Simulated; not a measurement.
Results of dielectric-dependent PBE hybrid (PAW) for cuprite Ag₂O.

Settings: plane-wave cutoff 460 eV, 6×6×6 k mesh, Fermi–Dirac smearing 0.01 eV, no spin polarisation, exact-exchange fraction 0.141 as found, scalar-relativistic PAW data made under PBE.

The cell has the measured lattice: a = b = c = 4.745 Å, α = β = γ = 90.00°.

Question: Estimate the band gap that the calculation returns.

Answer: 
* **band gap**: 1.02 eV (on the SCF k mesh)

Measured, for comparison: band gap 1.2 eV (temperature not stated, not corrected to a static lattice, photoconductivity; as tabulated in He and Franchini (2017), arXiv:1706.08159).

Note: cell and atoms aren't relaxed at this level (pressure 2.6 GPa).

Spin–orbit coupling is not included.

Static lattice: no zero-point or thermal effects.

Computing time: very roughly 8 core-minutes.

The program is a code for electronic structure.
